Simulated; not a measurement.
**Ladder of methods for the band gap of chalcopyrite CuGaS2**

Reference value: 2.5 eV (measured, temperature not stated, not corrected to a static lattice, direct or pseudo-direct at Γ; as tabulated in Ghosh et al. (2024), arXiv:2401.16805).

```json
[
 {"level (code)": "LDA+SOC", "value (eV)": "0.61 (direct)", "cell (Å³/atom)": "18.75"},
 {"level (code)": "BLYP", "value (eV)": "0.72 (direct)", "cell (Å³/atom)": "18.75"},
 {"level (code)": "PBEsol-D3(BJ)", "value (eV)": "…", "cell (Å³/atom)": "17.76"},
 {"level (code)": "rVV10", "value (eV)": "…", "cell (Å³/atom)": "19.41"},
 {"level (code)": "r²SCAN-D4", "value (eV)": "1.32 (direct)", "cell (Å³/atom)": "18.35"},
 {"level (code)": "r²SCAN+rVV10", "value (eV)": "1.28 (direct)", "cell (Å³/atom)": "18.38"},
 {"level (code)": "HSE06", "value (eV)": "2.15 (direct)", "cell (Å³/atom)": "18.95"}
]
```

### Question
Some entries are withheld; supply them.

### Answer

- PBEsol-D3(BJ), value (eV): 0.95 (direct)
- rVV10, value (eV): 0.46 (direct)

Differences against the reference: LDA+SOC -1.89 eV, BLYP -1.78 eV, PBEsol-D3(BJ) -1.55 eV, rVV10 -2.04 eV, r²SCAN-D4 -1.18 eV, r²SCAN+rVV10 -1.22 eV, HSE06 -0.35 eV.

Closest of the ranked levels: HSE06 (-0.35 eV). Farthest off among them: rVV10 (-2.04 eV). All 7 levels lie below the reference.

Density-functional gaps are differences of (generalised) Kohn–Sham levels of a static lattice; semilocal ones lie below quasiparticle gaps as a rule. Measured gaps hold zero-point and thermal shifts unless a correction is named. Spin–orbit coupling is included only where a level's name says +SOC; with heavier elements it mostly lowers gaps and can invert bands.  Values are at the level's own equilibrium cell; LDA+SOC at the measured cell (atoms relaxed with PBEsol); BLYP at the measured cell (atoms relaxed with PBEsol). Cutoffs and k meshes differ between the levels. The program's density-functional and Hartree–Fock values are scalar-relativistic unless marked +SOC, with PAW data made under PBE.

Differences are worked out from the printed values.
